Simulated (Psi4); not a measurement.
**M06-L/def2-SVP run of C5H6 (SMILES C#CC(=C)C)**

What is the energy change on altering one bond length of C5H6 at M06-L/def2-SVP? 

Program for the calculation: Psi4 1.11.

**The experiment to reproduce.**

NIST CCCBDB quotes, for the gas: dipole moment 0.51 D.

The runs below are set against these values where they give the same quantity.

### Step 1. The system as given

C5H6: 11 atoms, total charge 0, spin state singlet. As SMILES, `C#CC(=C)C`. Geometry: relaxed at PBE0-D4/def2-TZVP.

Bond lengths: C1–C2 1.203 Å, C2–C3 1.426 Å, C3–C4 1.335 Å, C3–C5 1.500 Å, C1–H6 1.064 Å, C4–H7 1.084 Å, C4–H8 1.082 Å, C5–H9 1.093 Å, C5–H10 1.093 Å, C5–H11 1.090 Å. Some angles: C1–C2–C3 177.6°, C2–C3–C4 120.8°, C2–C3–C5 116.1°, C4–C3–C5 123.1°, C2–C1–H6 179.2°, C3–C4–H7 120.7°, C3–C4–H8 121.4°, C3–C5–H9 110.6°, C3–C5–H10 110.6°, C3–C5–H11 110.8°.

### Step 2. Energy and gradient at M06-L/def2-SVP

Input file run.py:

```python
import psi4

psi4.set_memory(1600000000)
psi4.set_num_threads(1)
psi4.set_output_file('run.log', False)

mol = psi4.geometry("""
0 1
C     -1.345100     1.765600     1.023600
C     -0.786700     0.836000     0.502900
C     -0.073000    -0.237900    -0.105500
C     -0.718400    -1.309500    -0.570900
C      1.416500    -0.080200    -0.182900
H     -1.852900     2.580700     1.482100
H     -0.174900    -2.125300    -1.033200
H     -1.795300    -1.393800    -0.500600
H      1.842600     0.040200     0.816500
H      1.678700     0.815000    -0.752400
H      1.874100    -0.947800    -0.659100
symmetry c1
""")

psi4.set_options({
    'basis': 'def2-SVP',
    'puream': True,
    'e_convergence': 1e-09,
    'd_convergence': 1e-08,
    'scf_type': 'pk',
    'dft_radial_points': 99,
    'dft_spherical_points': 590,
})

e, wfn = psi4.gradient("M06-L", return_wfn=True)
psi4.oeprop(wfn, "MULLIKEN_CHARGES", "MAYER_INDICES", "QUADRUPOLE", title="M06-L")
print('gradient / Eh bohr^-1')
print(e.np.round(6))
print(f'energy = {wfn.energy():.10f} Eh')
```

Launch:

```
$ python run.py
```

run.log:

```text
[...]
  Running in c1 symmetry.
[...]
  Nuclear repulsion =  143.477209785200586
[...]
  Multiplicity = 1
[...]
  Nalpha       = 18
  Nbeta        = 18
[...]
    Number of basis functions: 100
[...]
   @RKS iter   1:  -193.48041581659567   -3.11430e-01   7.97380e-03 ADIIS/DIIS
[...]
   @RKS iter  13:  -193.88092359085104   -1.56319e-12   2.33127e-09 DIIS
[...]
    Orbital Energies [Eh]
    ---------------------
    Doubly Occupied:
       1A    -10.090607     2A    -10.065372     3A    -10.062939
       4A    -10.062303     5A    -10.058423     6A     -0.782028
       7A     -0.688270     8A     -0.653159     9A     -0.566064
      10A     -0.476764    11A     -0.444090    12A     -0.409258
      13A     -0.390945    14A     -0.354107    15A     -0.337969
      16A     -0.295059    17A     -0.254466    18A     -0.222263
[...]
  @RKS Final Energy:  -193.88092359085104
   => Energetics <=
    Nuclear Repulsion Energy =            143.4772097852005857
    One-Electron Energy =                -543.0960537234175263
    Two-Electron Energy =                 234.9866937418152020
    DFT Exchange-Correlation Energy =     -29.2487733944492625
    Empirical Dispersion Energy =           0.0000000000000000
    VV10 Nonlocal Energy =                  0.0000000000000000
    Total Energy =                       -193.8809235908510402
[...]
  -Total Gradient:
     Atom            X                  Y                   Z
    ------   -----------------  -----------------  -----------------
       1        0.010319024150    -0.017257561730    -0.009659094917
       2       -0.011992079530     0.019244112241     0.010821762065
       3       -0.006263067739    -0.009203542838    -0.003920193173
       4        0.002829264274     0.005703003214     0.002541818292
       5        0.006247025162     0.001448310604    -0.000065926777
       6        0.002860909683    -0.004501734947    -0.002535321737
       7       -0.002376322509     0.004761410931     0.002612386961
       8        0.005956289405     0.001071808116    -0.000094506662
       9       -0.002594641530    -0.000727372624    -0.003324224817
      10       -0.002104427547    -0.003380255183     0.001899894605
      11       -0.002868486590     0.002815539247     0.001709646667
[...]
 Multipole Moments:
 ------------------------------------------------------------------------------------
     Multipole            Electronic (a.u.)      Nuclear  (a.u.)        Total (a.u.)
 ------------------------------------------------------------------------------------
 L = 1.  Multiply by 2.5417464519 to convert [e a0] to [Debye]
 Dipole X            :         -2.6674576            2.8788299            0.2113723
 Dipole Y            :          1.8228802           -1.8734358           -0.0505556
 Dipole Z            :          1.1851645           -1.2326114           -0.0474469
 Magnitude           :                                                    0.2224530
 L = 2.  Multiply by 1.3450342976 to convert [e a0^2] to [Debye ang]
 Quadrupole XX       :       -180.5358894          159.4989200          -21.0369694
 Quadrupole XY       :         50.3466534          -51.4728238           -1.1261703
[...]
  Mulliken Charges: (a.u.)
   Center  Symbol    Alpha    Beta     Spin     Total
       1     C     3.19836  3.19836  0.00000 -0.39672
       2     C     2.84999  2.84999  0.00000  0.30002
       3     C     3.10598  3.10598  0.00000 -0.21197
       4     C     3.03465  3.03465  0.00000 -0.06930
       5     C     3.00043  3.00043  0.00000 -0.00085
       6     H     0.46308  0.46308  0.00000  0.07385
       7     H     0.47216  0.47216  0.00000  0.05569
       8     H     0.46803  0.46803  0.00000  0.06394
       9     H     0.46533  0.46533  0.00000  0.06935
      10     H     0.46529  0.46529  0.00000  0.06942
      11     H     0.47671  0.47671  0.00000  0.04659
[...]
```

Standard output:

```text
gradient / Eh bohr^-1
[[ 1.0319e-02 -1.7258e-02 -9.6590e-03]
 [-1.1992e-02  1.9244e-02  1.0822e-02]
 [-6.2630e-03 -9.2040e-03 -3.9200e-03]
 [ 2.8290e-03  5.7030e-03  2.5420e-03]
 [ 6.2470e-03  1.4480e-03 -6.6000e-05]
 [ 2.8610e-03 -4.5020e-03 -2.5350e-03]
 [-2.3760e-03  4.7610e-03  2.6120e-03]
 [ 5.9560e-03  1.0720e-03 -9.5000e-05]
 [-2.5950e-03 -7.2700e-04 -3.3240e-03]
 [-2.1040e-03 -3.3800e-03  1.9000e-03]
 [-2.8680e-03  2.8160e-03  1.7100e-03]]
energy = -193.8809235909 Eh
```

Wall time 39 s (1 thread of AMD EPYC 9R45 (Zen 5), shared host); peak memory 0.79 GiB.

### Step 3. The distorted shape: a single-point energy at M06-L/def2-SVP

Input file input.json:

```json
{
  "schema_name": "qcschema_input",
  "schema_version": 1,
  "molecule": {
    "schema_name": "qcschema_molecule",
    "schema_version": 2,
    "symbols": ["C", "C", "C", "C", "C", "H", "H", "H", "H", "H", "H"],
    "geometry": [-3.21618725, 4.35114165, 2.50915189, -2.16096418, 2.59445224, 1.5251715, -0.13795001, -0.44956585, -0.19936611, -1.35757925, -2.47459636, -1.07884464, 2.67679706, -0.15155604, -0.34563091, -4.17579018, 5.89145741, 3.37559132, -0.3305131, -4.01623493, -1.95246503, -3.39262531, -2.63390027, -0.9459969, 3.48200936, 0.07596699, 1.54296138, 3.17228325, 1.54012679, -1.42182994, 3.54153573, -1.79108242, -1.24551849],
    "molecular_charge": 0,
    "molecular_multiplicity": 1,
    "fix_symmetry": "c1"
  },
  "driver": "energy",
  "model": {
    "method": "m06-l",
    "basis": "def2-SVP"
  },
  "keywords": {
    "puream": true,
    "e_convergence": 1e-09,
    "d_convergence": 1e-08,
    "scf_type": "pk",
    "dft_radial_points": 99,
    "dft_spherical_points": 590
  }
}
```

Launch:

```
$ psi4 --qcschema input.json -n 1 --memory 1600MB
```

stdout:

```text
[...]
  Running in c1 symmetry.
[...]
  Nuclear repulsion =  130.721473181229896
[...]
  Multiplicity = 1
[...]
  Nalpha       = 18
  Nbeta        = 18
[...]
    Number of basis functions: 100
[...]
   @RKS iter   1:  -193.33742459421620   -6.17681e-01   8.50599e-03 DIIS/ADIIS
[...]
   @RKS iter  13:  -193.76611381989204   -1.73372e-12   2.16446e-09 DIIS
[...]
    Orbital Energies [Eh]
    ---------------------
    Doubly Occupied:
       1A    -10.147862     2A    -10.085093     3A    -10.079945
       4A    -10.069983     5A    -10.044804     6A     -0.767095
       7A     -0.673705     8A     -0.666069     9A     -0.512137
      10A     -0.476099    11A     -0.436519    12A     -0.413416
      13A     -0.399144    14A     -0.358438    15A     -0.314257
      16A     -0.264532    17A     -0.245098    18A     -0.240551
[...]
  @RKS Final Energy:  -193.76611381989204
   => Energetics <=
    Nuclear Repulsion Energy =            130.7214731812298965
    One-Electron Energy =                -517.5225970495005186
    Two-Electron Energy =                 222.0813347430093927
    DFT Exchange-Correlation Energy =     -29.0463246946308047
    Empirical Dispersion Energy =           0.0000000000000000
    VV10 Nonlocal Energy =                  0.0000000000000000
    Total Energy =                       -193.7661138198920412
[...]
 Multipole Moments:
 ------------------------------------------------------------------------------------
     Multipole            Electronic (a.u.)      Nuclear  (a.u.)        Total (a.u.)
 ------------------------------------------------------------------------------------
 L = 1.  Multiply by 2.5417464519 to convert [e a0] to [Debye]
 Dipole X            :         -2.7245086            3.3042800            0.5797714
 Dipole Y            :          1.9531768           -2.5136087           -0.5604319
 Dipole Z            :          1.2559533           -1.5952908           -0.3393375
 Magnitude           :                                                    0.8748535
[...]
```

The result, in JSON:

```text
{
 "driver": "energy",
 "model": {
  "method": "m06-l",
  "basis": "def2-SVP"
 },
 "success": true,
 "return_result": -193.76611381989204,
 "properties": {
  "calcinfo_nbasis": 100,
  "calcinfo_nmo": 100,
  "calcinfo_nalpha": 18,
  "calcinfo_nbeta": 18,
  "calcinfo_natom": 11,
  "nuclear_repulsion_energy": 130.7214731812299,
  "return_energy": -193.76611381989204,
  "scf_one_electron_energy": -517.5225970495005,
  "scf_two_electron_energy": 222.0813347430094,
  "scf_xc_energy": -29.046324694630805,
  "scf_dipole_moment": [0.5797714009347268, -0.5604318601655072, -0.3393374596008272],
  "scf_total_energy": -193.76611381989204,
  "scf_iterations": 13
 }
}
```

Run time: 32 s. Hardware: 1 thread of AMD EPYC 9R45 (Zen 5), shared host; peak memory 0.82 GiB.

### Step 4. Results

At M06-L/def2-SVP:

| quantity | value |
| --- | --- |
| first shape: total energy | -193.88092 Eh |
| first shape: dipole moment | 0.57 D |
| first shape: HOMO energy | -6.05 eV |
| first shape: LUMO energy | -1.34 eV |
| first shape: HOMO–LUMO gap | 4.71 eV |
| first shape: largest force on an atom | 1.292 eV/Å |
| distorted shape: total energy | -193.76611 Eh |
| distorted shape: dipole moment | 2.22 D |
| distorted shape: HOMO energy | -6.55 eV |
| distorted shape: LUMO energy | -2.20 eV |
| distorted shape: HOMO–LUMO gap | 4.34 eV |
| energy change with the C2–C3 bond stretched from 1.426 to 2.139 Å | 3.124 eV |

**Reading.** With the C2–C3 bond stretched from 1.426 to 2.139 Å the energy rises by 3.12 eV (72 kcal/mol). The first shape isn't relaxed at this level, so the change isn't measured from a minimum. The largest force (first shape) is 1.29 eV/Å: the shape isn't a stationary point for this species at this level. Mulliken charges (first shape) run from -0.40 on C1 to +0.30 on C2. The measured dipole moment is 0.51 D (NIST CCCBDB); the computed value is 0.06 D (11 %) too high.
